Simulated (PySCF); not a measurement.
# C4H4 (1-buten-3-yne) at M06-L/cc-pVDZ

Aim: the energy change on altering one bond length of C4H4 (1-buten-3-yne) at M06-L/cc-pVDZ, from 2 runs. The job is set up through a Python script.

The results are computed with PySCF 2.14.0.

1 further run of the same task is left out (set aside as unsound or not needed).

**Measured values to compare with.**

NIST CCCBDB quotes, for the gas: dipole moment 0.22 D.

How close the calculation comes is told below.

## Step 1: The molecule

C4H4: 8 atoms, total charge 0, spin state singlet. As SMILES, `C#CC=C`. The shape is that of a PBE0-D4/def2-TZVP optimisation.

Bond lengths: C1–C2 1.203 Å, C2–C3 1.418 Å, C3–C4 1.332 Å, C1–H5 1.064 Å, C3–H6 1.087 Å, C4–H7 1.083 Å, C4–H8 1.083 Å. Angles: C1–C2–C3 178.4°, C2–C3–C4 124.2°, C2–C1–H5 179.5°, C2–C3–H6 116.0°, C4–C3–H6 119.8°, C3–C4–H7 120.7°, C3–C4–H8 121.4°, H7–C4–H8 117.8°.

## Step 2: The energy at M06-L/cc-pVDZ

Contents of run.py:

```python
# C#CC=C
from pyscf import gto, dft

mol = gto.M(
    atom='''
C     -2.062466     2.986145    -1.690058
C     -0.650746     1.579811    -0.595453
C      1.053163    -0.018859     0.716074
C      0.845898    -2.525165     0.820009
H     -3.320759     4.216338    -2.663342
H      2.607293     0.917916     1.678663
H      2.210261    -3.645792     1.854332
H     -0.682645    -3.510374    -0.120205
''',
    unit='bohr',
    max_memory=1860,
    basis='cc-pvdz',
    verbose=3,
)

mf = dft.RKS(mol)
mf.xc = 'm06-l'
mf.grids.level = 5
mf.conv_tol = 1e-10
mf.kernel()
if not mf.converged:
    mf = mf.newton().run(mf.mo_coeff, mf.mo_occ)

energy = mf.e_tot
print('E(%s) = %.9f' % ('M06-L', energy))
```

On the command line:

```sh
OMP_NUM_THREADS=1 python run.py
```

Standard output:

```text
converged SCF energy = -154.719981640105
E(M06-L) = -154.719981640
```

Wall time 27 s (1 thread of Arm Neoverse V2, shared host); peak memory 0.42 GiB.

## Step 3: The distorted shape, same level

Contents of run.py:

```python
from pyscf import gto, dft

molecule = gto.M(
    atom='''
C     -1.873696     2.801589    -1.544044
C     -0.461976     1.395255    -0.449439
C      1.241934    -0.203416     0.862087
C      1.034669    -2.709722     0.966022
H     -3.320759     4.216338    -2.663342
H      2.796063     0.733359     1.824676
H      2.399032    -3.830348     2.000345
H     -0.493874    -3.694930     0.025808
''',
    basis='cc-pvdz',
    spin=0,
    verbose=3,
    unit='bohr',
    max_memory=1860,
)

myscf = dft.RKS(molecule)
myscf.xc = 'm06-l'
myscf.conv_tol = 1e-10
myscf.grids.level = 5
myscf.kernel()
if not myscf.converged:
    myscf = myscf.newton().run(myscf.mo_coeff, myscf.mo_occ)

e_tot = myscf.e_tot
print('E = %.10f Eh' % e_tot)
```

On the command line:

```sh
OMP_NUM_THREADS=1 python run.py
```

Standard output:

```text
converged SCF energy = -154.706717986148
E = -154.7067179861 Eh
```

Wall time 27 s (1 thread of Arm Neoverse V2, shared host); peak memory 0.42 GiB.

## Step 4: Results

At M06-L/cc-pVDZ:

| quantity | value |
| --- | --- |
| first shape: total energy | -154.71998 Eh |
| first shape: dipole moment | 0.39 D |
| first shape: HOMO energy | -6.19 eV |
| first shape: LUMO energy | -1.54 eV |
| first shape: HOMO–LUMO gap | 4.65 eV |
| distorted shape: total energy | -154.70672 Eh |
| distorted shape: dipole moment | 0.23 D |
| distorted shape: HOMO energy | -6.17 eV |
| distorted shape: LUMO energy | -1.51 eV |
| distorted shape: HOMO–LUMO gap | 4.66 eV |
| energy change with the C1–H5 bond stretched from 1.064 to 1.224 Å | 0.361 eV |

In words: With the C1–H5 bond stretched from 1.064 to 1.224 Å the energy rises by 0.36 eV (34.8 kJ/mol). The first shape isn't relaxed at this level, so the change isn't measured from a minimum. Experiment gives 0.22 D for the dipole moment (NIST CCCBDB), so the computed value is 0.17 D (76 %) too high.
